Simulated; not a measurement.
**SiH2F (doublet): PBE, r2SCAN, PBE0, B3LYP, wB97M-V over vertical spin and charge gaps and displaced geometries, cc-pVDZ**

Aim: run SiH2F (doublet) with these functionals over vertical spin and charge gaps and displaced geometries, and hold them against the top wave-function level at the same points.

The runs use an electronic-structure code, Gaussian basis; cc-pVDZ, all electrons in the functionals.

The runs, in order: PBE, r2SCAN, PBE0, B3LYP, wB97M-V, at charge 0, doublet; charge 0, quartet; charge 1, singlet; charge 1, triplet; displaced geometry v1; displaced geometry v2.

36 further runs of the same task are left out: 13 for a known fault of the program, 8 that didn't finish, 15 set aside as unsound or not needed. Runs told in other sessions of the task aren't counted.

## Step 1: The system

The geometry is a PBE0/def2-TZVP stationary point (not a proven minimum).

4 atoms, charge 0, spin multiplicity 2.

Atoms are counted from 1 here; the program's logs count them from 0.

Bond lengths: Si1–F2 1.599 Å, Si1–H3 1.463 Å, Si1–H4 1.463 Å. Angles: F2–Si1–H3 115.4°, F2–Si1–H4 115.4°, H3–Si1–H4 129.1°.

No dispersion term is added; wB97M-V holds VV10 nonlocal correlation. B3LYP takes the VWN-RPA correlation.

The geometry shown and the zero of energy belong to the point charge 0, doublet. The yardstick, UCCSDT(Q), and other wave-function levels (R restricted, U unrestricted, valence and pair active spaces) come from earlier runs.

## Step 2: PBE, charge 0, doublet

in.yaml reads:

```yaml
crystal:
  periodic: [false, false, false]
  atoms:
    - {symbol: Si, position_ang: [0.000000, 0.000000, 0.593067]}
    - {symbol: F, position_ang: [0.000000, 0.000000, -1.006354]}
    - {symbol: H, position_ang: [0.000000, 1.321394, 1.221565]}
    - {symbol: H, position_ang: [0.000000, -1.321394, 1.221565]}
basis:
  gaussian: {orbitals: cc-pVDZ}
magnetization: {spin_polarized: true, initial_magnetization: 1}
hamiltonian: {xc: {name: PBE}}
output: {orbitals: {seedname: orbitals}}
```

Run with:

```bash
$ dft run in.yaml --threads 1 --pin off --events-out ev --progress --plain --max-ram 2393MiB
```

Standard output:

```text
Functional definition: PBE
  name "PBE"
  cite "Perdew, Burke & Ernzerhof, Phys. Rev. Lett. 77, 3865 (1996) doi:10.1103/PhysRevLett.77.3865"
  parent pbe
  parameter kappa = 0.804
  parameter beta = 0.06672455060314922
  exchange = pbe_x(kappa = kappa, mu = beta*pi^2/3)
  correlation = pbe_c(beta = beta)
490 factors; their error is unknown
mean field evaluation 1: about -10617.9163 eV, gradient 2.0e1 eV
mean field evaluation 2: about -10613.5943 eV, gradient 4.3e1 eV
mean field evaluation 4: about -10619.2515 eV, gradient 5.1e-1 eV
mean field evaluation 8: about -10619.2411 eV, gradient 8.8e-3 eV
mean field -10619.24107337 eV, -390.2499114663 hartree, gradient 4.3e-6 eV, S^2 0.754698; 0 other end points of the search recorded, 0 dependent functions left out
reference -10619.24110293 eV, -390.2499125527 hartree; 13, 12 occupied and 29, 30 virtual orbitals, 490 factors
Total energy: -10619.24110293 eV, -390.2499125527 hartree
```

It took 1.4 s on 1 thread of Arm Neoverse N1, shared host.

From the report: ⟨S²⟩ of the determinant 0.755 (pure doublet: 0.75).

## Step 3: PBE, charge 0, quartet

Edit in.yaml of step 2 so:

```diff
@@ -9,3 +9,3 @@
   gaussian: {orbitals: cc-pVDZ}
-magnetization: {spin_polarized: true, initial_magnetization: 1}
+magnetization: {spin_polarized: true, initial_magnetization: 3}
 hamiltonian: {xc: {name: PBE}}
```

The command is unchanged.

Standard output, shortened:

```text
Functional definition: PBE
  name "PBE"
  cite "Perdew, Burke & Ernzerhof, Phys. Rev. Lett. 77, 3865 (1996) doi:10.1103/PhysRevLett.77.3865"
  parent pbe
[...]
490 factors; their error is unknown
[...]
mean field -10612.30075599 eV, -389.9948595067 hartree, gradient 1.3e-5 eV, S^2 3.754038; 5 other end points of the search recorded, 0 dependent functions left out
reference -10612.30078982 eV, -389.9948607499 hartree; 14, 11 occupied and 28, 31 virtual orbitals, 490 factors
Total energy: -10612.30078982 eV, -389.9948607499 hartree
```

Run time: 5 s. Hardware: 1 thread of Arm Neoverse N1, shared host.

From the report: ⟨S²⟩ of the determinant 3.754 (pure quartet: 3.75).

From charge 0, doublet: +160.0 kcal/mol.

## Step 4: PBE, charge 1, singlet

Edit in.yaml of step 3 so:

```diff
@@ -9,3 +9,3 @@
   gaussian: {orbitals: cc-pVDZ}
-magnetization: {spin_polarized: true, initial_magnetization: 3}
+total_charge: 1
 hamiltonian: {xc: {name: PBE}}
```

Same command.

Standard output, shortened:

```text
Functional definition: PBE
  name "PBE"
  cite "Perdew, Burke & Ernzerhof, Phys. Rev. Lett. 77, 3865 (1996) doi:10.1103/PhysRevLett.77.3865"
  parent pbe
[...]
490 factors; their error is unknown
[...]
mean field -10611.69045055 eV, -389.9724311957 hartree, gradient 6.4e-5 eV, S^2 0.000000; 0 other end points of the search recorded, 0 dependent functions left out
reference -10611.69047558 eV, -389.9724321154 hartree; 12, 12 occupied and 30, 30 virtual orbitals, 490 factors
Total energy: -10611.69047558 eV, -389.9724321154 hartree
```

Run time: 0.72 s. Hardware: 1 thread of Arm Neoverse N1, shared host.

From charge 0, doublet: +174.1 kcal/mol.

## Step 5: PBE, charge 1, triplet

Edit in.yaml of step 4 so:

```diff
@@ -10,2 +10,3 @@
 total_charge: 1
+magnetization: {spin_polarized: true, initial_magnetization: 2}
 hamiltonian: {xc: {name: PBE}}
```

The command is unchanged.

Standard output, shortened:

```text
Functional definition: PBE
  name "PBE"
  cite "Perdew, Burke & Ernzerhof, Phys. Rev. Lett. 77, 3865 (1996) doi:10.1103/PhysRevLett.77.3865"
  parent pbe
[...]
490 factors; their error is unknown
[...]
mean field -10606.58884652 eV, -389.7849507053 hartree, gradient 4.0e-5 eV, S^2 2.002323; 4 other end points of the search recorded, 0 dependent functions left out
reference -10606.58887699 eV, -389.7849518252 hartree; 13, 11 occupied and 29, 31 virtual orbitals, 490 factors
Total energy: -10606.58887699 eV, -389.7849518252 hartree
```

Run time: 3.8 s. Hardware: 1 thread of Arm Neoverse N1, shared host.

From the report: ⟨S²⟩ of the determinant 2.002 (pure triplet: 2.00).

From charge 0, doublet: +291.8 kcal/mol.

## Step 6: PBE, displaced geometry v1

in.yaml reads:

```yaml
crystal:
  periodic: [false, false, false]
  atoms:
    - {symbol: Si, position_ang: [0.000497, 0.005763, 0.598978]}
    - {symbol: F, position_ang: [-0.000336, -0.010379, -1.011596]}
    - {symbol: H, position_ang: [0.047628, 1.370325, 1.173710]}
    - {symbol: H, position_ang: [-0.055149, -1.335278, 1.203512]}
basis:
  gaussian: {orbitals: cc-pVDZ}
magnetization: {spin_polarized: true, initial_magnetization: 1}
hamiltonian: {xc: {name: PBE}}
output: {orbitals: {seedname: orbitals}}
```

Same command.

Standard output, shortened:

```text
Functional definition: PBE
  name "PBE"
  cite "Perdew, Burke & Ernzerhof, Phys. Rev. Lett. 77, 3865 (1996) doi:10.1103/PhysRevLett.77.3865"
  parent pbe
[...]
490 factors; their error is unknown
[...]
mean field -10619.26665367 eV, -390.2508515248 hartree, gradient 4.8e-5 eV, S^2 0.754863; 0 other end points of the search recorded, 0 dependent functions left out
reference -10619.26668309 eV, -390.2508526062 hartree; 13, 12 occupied and 29, 30 virtual orbitals, 490 factors
Total energy: -10619.26668309 eV, -390.2508526062 hartree
```

Run time: 1.4 s. Hardware: 1 thread of Arm Neoverse N1, shared host.

From the report: ⟨S²⟩ of the determinant 0.755 (pure doublet: 0.75).

From charge 0, doublet: -0.6 kcal/mol.

## Step 7: PBE, displaced geometry v2

in.yaml reads:

```yaml
crystal:
  periodic: [false, false, false]
  atoms:
    - {symbol: Si, position_ang: [0.065713, -0.001118, 0.588067]}
    - {symbol: F, position_ang: [-0.099161, 0.007256, -0.999760]}
    - {symbol: H, position_ang: [-0.022541, 1.296226, 1.219979]}
    - {symbol: H, position_ang: [0.060568, -1.401832, 1.238193]}
basis:
  gaussian: {orbitals: cc-pVDZ}
magnetization: {spin_polarized: true, initial_magnetization: 1}
hamiltonian: {xc: {name: PBE}}
output: {orbitals: {seedname: orbitals}}
```

The command is unchanged.

Standard output, shortened:

```text
Functional definition: PBE
  name "PBE"
  cite "Perdew, Burke & Ernzerhof, Phys. Rev. Lett. 77, 3865 (1996) doi:10.1103/PhysRevLett.77.3865"
  parent pbe
[...]
490 factors; their error is unknown
[...]
mean field -10619.23329001 eV, -390.2496254331 hartree, gradient 2.3e-5 eV, S^2 0.754484; 0 other end points of the search recorded, 0 dependent functions left out
reference -10619.23331938 eV, -390.2496265125 hartree; 13, 12 occupied and 29, 30 virtual orbitals, 490 factors
Total energy: -10619.23331938 eV, -390.2496265125 hartree
```

Run time: 1.4 s. Hardware: 1 thread of Arm Neoverse N1, shared host.

From the report: ⟨S²⟩ of the determinant 0.754 (pure doublet: 0.75).

From charge 0, doublet: +0.2 kcal/mol.

## Step 8: r2SCAN, charge 0, doublet

in.yaml reads:

```yaml
crystal:
  periodic: [false, false, false]
  atoms:
    - {symbol: Si, position_ang: [0.000000, 0.000000, 0.593067]}
    - {symbol: F, position_ang: [0.000000, 0.000000, -1.006354]}
    - {symbol: H, position_ang: [0.000000, 1.321394, 1.221565]}
    - {symbol: H, position_ang: [0.000000, -1.321394, 1.221565]}
basis:
  gaussian: {orbitals: cc-pVDZ}
magnetization: {spin_polarized: true, initial_magnetization: 1}
hamiltonian: {xc: {name: r2SCAN}}
output: {forces: true}
```

Same command.

Standard output:

```text
Functional definition: r2SCAN
  name "r2SCAN"
  cite "Furness, Kaplan, Ning, Perdew & Sun, J. Phys. Chem. Lett. 11, 8208 (2020) doi:10.1021/acs.jpclett.0c02405"
  cite "Furness, Kaplan, Ning, Perdew & Sun, J. Phys. Chem. Lett. 11, 9248 (2020) doi:10.1021/acs.jpclett.0c03077"
  parent r2scan
  parameter k0 = 0.174
  parameter k1 = 0.065
  parameter a1 = 4.9479
  exchange = r2scan_x(k0 = k0, k1 = k1, a1 = a1)
  correlation = r2scan_c
490 factors; their error is unknown
mean field evaluation 1: about -10623.0626 eV, gradient 1.9e1 eV
mean field evaluation 2: about -10620.4259 eV, gradient 3.5e1 eV
mean field evaluation 4: about -10624.2286 eV, gradient 3.5e-1 eV
mean field evaluation 8: about -10624.2176 eV, gradient 7.6e-3 eV
mean field -10624.21758396 eV, -390.4327948573 hartree, gradient 6.0e-5 eV, S^2 0.760162; 0 other end points of the search recorded, 0 dependent functions left out
the calculation of the forces begins
reference -10624.21759345 eV, -390.4327952061 hartree; 13, 12 occupied and 29, 30 virtual orbitals, 490 factors
Total energy: -10624.21759345 eV, -390.4327952061 hartree
Atom 0 at     0.000000     0.000000     0.593067 Å, force     0.000000    -0.000000     1.748912 eV/Å
Atom 1 at     0.000000     0.000000    -1.006354 Å, force     0.000000     0.000000    -1.940379 eV/Å
Atom 2 at     0.000000     1.321394     1.221565 Å, force    -0.000000     0.194160     0.095734 eV/Å
Atom 3 at     0.000000    -1.321394     1.221565 Å, force    -0.000000    -0.194160     0.095734 eV/Å
Dipole moment:    -0.000000     0.000000     0.275771 e Å
```

It took 4 s on 1 thread of Arm Neoverse N1, shared host.

From the report: ⟨S²⟩ of the determinant 0.760 (pure doublet: 0.75).

## Step 9: r2SCAN, charge 0, quartet

Edit in.yaml of step 8 so:

```diff
@@ -9,3 +9,3 @@
   gaussian: {orbitals: cc-pVDZ}
-magnetization: {spin_polarized: true, initial_magnetization: 1}
+magnetization: {spin_polarized: true, initial_magnetization: 3}
 hamiltonian: {xc: {name: r2SCAN}}
```

The command is unchanged.

Standard output:

```text
Functional definition: r2SCAN
  name "r2SCAN"
  cite "Furness, Kaplan, Ning, Perdew & Sun, J. Phys. Chem. Lett. 11, 8208 (2020) doi:10.1021/acs.jpclett.0c02405"
  cite "Furness, Kaplan, Ning, Perdew & Sun, J. Phys. Chem. Lett. 11, 9248 (2020) doi:10.1021/acs.jpclett.0c03077"
  parent r2scan
  parameter k0 = 0.174
  parameter k1 = 0.065
  parameter a1 = 4.9479
  exchange = r2scan_x(k0 = k0, k1 = k1, a1 = a1)
  correlation = r2scan_c
490 factors; their error is unknown
mean field evaluation 1: about -10616.4921 eV, gradient 1.1e1 eV
mean field evaluation 2: about -10615.2920 eV, gradient 2.2e1 eV
mean field evaluation 4: about -10617.1574 eV, gradient 1.4e0 eV
mean field evaluation 8: about -10617.1671 eV, gradient 6.6e-2 eV
mean field evaluation 16: about -10615.7551 eV, gradient 3.5e0 eV
mean field -10617.16713096 eV, -390.1736954883 hartree, gradient 7.6e-5 eV, S^2 3.760252; 0 other end points of the search recorded, 0 dependent functions left out
the calculation of the forces begins
reference -10617.16714060 eV, -390.1736958427 hartree; 14, 11 occupied and 28, 31 virtual orbitals, 490 factors
Total energy: -10617.16714060 eV, -390.1736958427 hartree
Atom 0 at     0.000000     0.000000     0.593067 Å, force    -0.000000     0.000000    -1.171594 eV/Å
Atom 1 at     0.000000     0.000000    -1.006354 Å, force     0.000000    -0.000000    -3.766252 eV/Å
Atom 2 at     0.000000     1.321394     1.221565 Å, force     0.000000     4.259686     2.468923 eV/Å
Atom 3 at     0.000000    -1.321394     1.221565 Å, force     0.000000    -4.259686     2.468923 eV/Å
Dipole moment:    -0.000000     0.000000     0.266666 e Å
```

It took 4 s on 1 thread of Arm Neoverse N1, shared host.

From the report: ⟨S²⟩ of the determinant 3.760 (pure quartet: 3.75).

From charge 0, doublet: +162.6 kcal/mol.

## Step 10: r2SCAN, charge 1, singlet

Edit in.yaml of step 9 so:

```diff
@@ -9,3 +9,3 @@
   gaussian: {orbitals: cc-pVDZ}
-magnetization: {spin_polarized: true, initial_magnetization: 3}
+total_charge: 1
 hamiltonian: {xc: {name: r2SCAN}}
```

Same command.

Standard output, shortened:

```text
Functional definition: r2SCAN
  name "r2SCAN"
  cite "Furness, Kaplan, Ning, Perdew & Sun, J. Phys. Chem. Lett. 11, 8208 (2020) doi:10.1021/acs.jpclett.0c02405"
  cite "Furness, Kaplan, Ning, Perdew & Sun, J. Phys. Chem. Lett. 11, 9248 (2020) doi:10.1021/acs.jpclett.0c03077"
  parent r2scan
[...]
490 factors; their error is unknown
[...]
Total energy: -10616.50315450 eV, -390.1492948037 hartree
Atom 0 at     0.000000     0.000000     0.593067 Å, force    -0.000000     0.000000    -0.415876 eV/Å
Atom 1 at     0.000000     0.000000    -1.006354 Å, force     0.000000     0.000000     0.221851 eV/Å
Atom 2 at     0.000000     1.321394     1.221565 Å, force     0.000000     0.292026     0.097012 eV/Å
Atom 3 at     0.000000    -1.321394     1.221565 Å, force    -0.000000    -0.292026     0.097012 eV/Å
Dipole moment:    -0.000000     0.000000     0.828528 e Å
```

Wall time 2.1 s (1 thread of Arm Neoverse N1, shared host).

From charge 0, doublet: +177.9 kcal/mol.

## Step 11: r2SCAN, charge 1, triplet

Edit in.yaml of step 10 so:

```diff
@@ -10,3 +10,3 @@
 total_charge: 1
+magnetization: {spin_polarized: true, initial_magnetization: 2}
 hamiltonian: {xc: {name: r2SCAN}}
-output: {forces: true}
```

Same command.

Standard output, shortened:

```text
Functional definition: r2SCAN
  name "r2SCAN"
  cite "Furness, Kaplan, Ning, Perdew & Sun, J. Phys. Chem. Lett. 11, 8208 (2020) doi:10.1021/acs.jpclett.0c02405"
  cite "Furness, Kaplan, Ning, Perdew & Sun, J. Phys. Chem. Lett. 11, 9248 (2020) doi:10.1021/acs.jpclett.0c03077"
  parent r2scan
[...]
490 factors; their error is unknown
[...]
mean field -10611.29604806 eV, -389.9579371713 hartree, gradient 4.7e-5 eV, S^2 2.006109; 3 other end points of the search recorded, 0 dependent functions left out
reference -10611.29605755 eV, -389.9579375200 hartree; 13, 11 occupied and 29, 31 virtual orbitals, 490 factors
Total energy: -10611.29605755 eV, -389.9579375200 hartree
```

Run time: 10 s. Hardware: 1 thread of Arm Neoverse N1, shared host.

From the report: ⟨S²⟩ of the determinant 2.006 (pure triplet: 2.00).

From charge 0, doublet: +298.0 kcal/mol.

## Step 12: r2SCAN, displaced geometry v1

in.yaml reads:

```yaml
crystal:
  periodic: [false, false, false]
  atoms:
    - {symbol: Si, position_ang: [0.000497, 0.005763, 0.598978]}
    - {symbol: F, position_ang: [-0.000336, -0.010379, -1.011596]}
    - {symbol: H, position_ang: [0.047628, 1.370325, 1.173710]}
    - {symbol: H, position_ang: [-0.055149, -1.335278, 1.203512]}
basis:
  gaussian: {orbitals: cc-pVDZ}
magnetization: {spin_polarized: true, initial_magnetization: 1}
hamiltonian: {xc: {name: r2SCAN}}
output: {forces: true}
```

Same command.

Standard output:

```text
Functional definition: r2SCAN
  name "r2SCAN"
  cite "Furness, Kaplan, Ning, Perdew & Sun, J. Phys. Chem. Lett. 11, 8208 (2020) doi:10.1021/acs.jpclett.0c02405"
  cite "Furness, Kaplan, Ning, Perdew & Sun, J. Phys. Chem. Lett. 11, 9248 (2020) doi:10.1021/acs.jpclett.0c03077"
  parent r2scan
  parameter k0 = 0.174
  parameter k1 = 0.065
  parameter a1 = 4.9479
  exchange = r2scan_x(k0 = k0, k1 = k1, a1 = a1)
  correlation = r2scan_c
490 factors; their error is unknown
mean field evaluation 1: about -10623.0575 eV, gradient 1.9e1 eV
mean field evaluation 2: about -10620.1432 eV, gradient 3.6e1 eV
mean field evaluation 4: about -10624.2433 eV, gradient 3.5e-1 eV
mean field evaluation 8: about -10624.2321 eV, gradient 7.7e-3 eV
mean field -10624.23205328 eV, -390.4333265950 hartree, gradient 3.5e-5 eV, S^2 0.760474; 0 other end points of the search recorded, 0 dependent functions left out
the calculation of the forces begins
reference -10624.23206280 eV, -390.4333269447 hartree; 13, 12 occupied and 29, 30 virtual orbitals, 490 factors
Total energy: -10624.23206280 eV, -390.4333269447 hartree
Atom 0 at     0.000497     0.005763     0.598978 Å, force     0.043446     0.184052     1.334171 eV/Å
Atom 1 at    -0.000336    -0.010379    -1.011596 Å, force    -0.010323    -0.022048    -1.541087 eV/Å
Atom 2 at     0.047628     1.370325     1.173710 Å, force    -0.020179    -0.185301     0.072332 eV/Å
Atom 3 at    -0.055149    -1.335278     1.203512 Å, force    -0.012944     0.023297     0.134584 eV/Å
Dipole moment:    -0.002466     0.001271     0.301205 e Å
```

It took 3.9 s on 1 thread of Arm Neoverse N1, shared host.

From the report: ⟨S²⟩ of the determinant 0.760 (pure doublet: 0.75).

From charge 0, doublet: -0.3 kcal/mol.

## Step 13: r2SCAN, displaced geometry v2

in.yaml reads:

```yaml
crystal:
  periodic: [false, false, false]
  atoms:
    - {symbol: Si, position_ang: [0.065713, -0.001118, 0.588067]}
    - {symbol: F, position_ang: [-0.099161, 0.007256, -0.999760]}
    - {symbol: H, position_ang: [-0.022541, 1.296226, 1.219979]}
    - {symbol: H, position_ang: [0.060568, -1.401832, 1.238193]}
basis:
  gaussian: {orbitals: cc-pVDZ}
magnetization: {spin_polarized: true, initial_magnetization: 1}
hamiltonian: {xc: {name: r2SCAN}}
output: {forces: true}
```

Same command.

Standard output:

```text
Functional definition: r2SCAN
  name "r2SCAN"
  cite "Furness, Kaplan, Ning, Perdew & Sun, J. Phys. Chem. Lett. 11, 8208 (2020) doi:10.1021/acs.jpclett.0c02405"
  cite "Furness, Kaplan, Ning, Perdew & Sun, J. Phys. Chem. Lett. 11, 9248 (2020) doi:10.1021/acs.jpclett.0c03077"
  parent r2scan
  parameter k0 = 0.174
  parameter k1 = 0.065
  parameter a1 = 4.9479
  exchange = r2scan_x(k0 = k0, k1 = k1, a1 = a1)
  correlation = r2scan_c
490 factors; their error is unknown
mean field evaluation 1: about -10623.0351 eV, gradient 1.9e1 eV
mean field evaluation 2: about -10620.2906 eV, gradient 3.6e1 eV
mean field evaluation 4: about -10624.2090 eV, gradient 3.9e-1 eV
mean field evaluation 8: about -10624.1980 eV, gradient 4.7e-2 eV
mean field evaluation 16: about -10624.1980 eV, gradient 3.3e-5 eV
mean field -10624.19802909 eV, -390.4320762289 hartree, gradient 3.3e-5 eV, S^2 0.759680; 0 other end points of the search recorded, 0 dependent functions left out
the calculation of the forces begins
reference -10624.19803852 eV, -390.4320765757 hartree; 13, 12 occupied and 29, 30 virtual orbitals, 490 factors
Total energy: -10624.19803852 eV, -390.4320765757 hartree
Atom 0 at     0.065713    -0.001118     0.588067 Å, force     1.081145    -1.547154     2.155600 eV/Å
Atom 1 at    -0.099161     0.007256    -0.999760 Å, force    -0.449038    -0.007817    -2.024222 eV/Å
Atom 2 at    -0.022541     1.296226     1.219979 Å, force    -0.345139     0.515631     0.313884 eV/Å
Atom 3 at     0.060568    -1.401832     1.238193 Å, force    -0.286968     1.039340    -0.445262 eV/Å
Dipole moment:    -0.030064     0.009704     0.272169 e Å
```

Run time: 4.1 s. Hardware: 1 thread of Arm Neoverse N1, shared host.

From the report: ⟨S²⟩ of the determinant 0.760 (pure doublet: 0.75).

From charge 0, doublet: +0.5 kcal/mol.

## Step 14: PBE0, charge 0, doublet

in.yaml reads:

```yaml
crystal:
  periodic: [false, false, false]
  atoms:
    - {symbol: Si, position_ang: [0.000000, 0.000000, 0.593067]}
    - {symbol: F, position_ang: [0.000000, 0.000000, -1.006354]}
    - {symbol: H, position_ang: [0.000000, 1.321394, 1.221565]}
    - {symbol: H, position_ang: [0.000000, -1.321394, 1.221565]}
basis:
  gaussian: {orbitals: cc-pVDZ}
magnetization: {spin_polarized: true, initial_magnetization: 1}
hamiltonian: {xc: {name: PBE0}}
output: {forces: true, orbitals: {seedname: orbitals}}
```

Launched as before.

Standard output:

```text
Functional definition: PBE0
  name "PBE0"
  cite "Adamo & Barone, J. Chem. Phys. 110, 6158 (1999) doi:10.1063/1.478522"
  cite "Perdew, Burke & Ernzerhof, Phys. Rev. Lett. 77, 3865 (1996) doi:10.1103/PhysRevLett.77.3865"
  parent pbe
  parameter a = 0.25
  parameter kappa = 0.804
  parameter beta = 0.06672455060314922
  exchange = (1 - a)*pbe_x(kappa = kappa, mu = beta*pi^2/3) + a*exact_x
  correlation = pbe_c(beta = beta)
398 factors; integrals over basis functions are off by at most 1.1e-3 eV
mean field evaluation 1: about -10618.9732 eV, gradient 1.8e1 eV
mean field evaluation 2: about -10617.5544 eV, gradient 2.9e1 eV
mean field evaluation 4: about -10619.9948 eV, gradient 1.2e0 eV
mean field evaluation 8: about -10620.0730 eV, gradient 7.3e-2 eV
mean field evaluation 16: about -10620.0731 eV, gradient 3.2e-5 eV
mean field -10620.07307647 eV, -390.2804870162 hartree, gradient 3.2e-5 eV, S^2 0.756699; 0 other end points of the search recorded, 0 dependent functions left out
the calculation of the forces begins
reference -10620.07309873 eV, -390.2804878342 hartree; 13, 12 occupied and 29, 30 virtual orbitals, 398 factors
Total energy: -10620.07309873 eV, -390.2804878342 hartree
Atom 0 at     0.000000     0.000000     0.593067 Å, force     0.000000    -0.000000     1.701178 eV/Å
Atom 1 at     0.000000     0.000000    -1.006354 Å, force    -0.000000     0.000000    -1.882370 eV/Å
Atom 2 at     0.000000     1.321394     1.221565 Å, force    -0.000000     0.208555     0.090596 eV/Å
Atom 3 at     0.000000    -1.321394     1.221565 Å, force    -0.000000    -0.208555     0.090596 eV/Å
Dipole moment:    -0.000000     0.000000     0.292511 e Å
```

Run time: 2.2 s. Hardware: 1 thread of Arm Neoverse N1, shared host.

From the report: ⟨S²⟩ of the determinant 0.757 (pure doublet: 0.75).

[end of part 1 of 3]
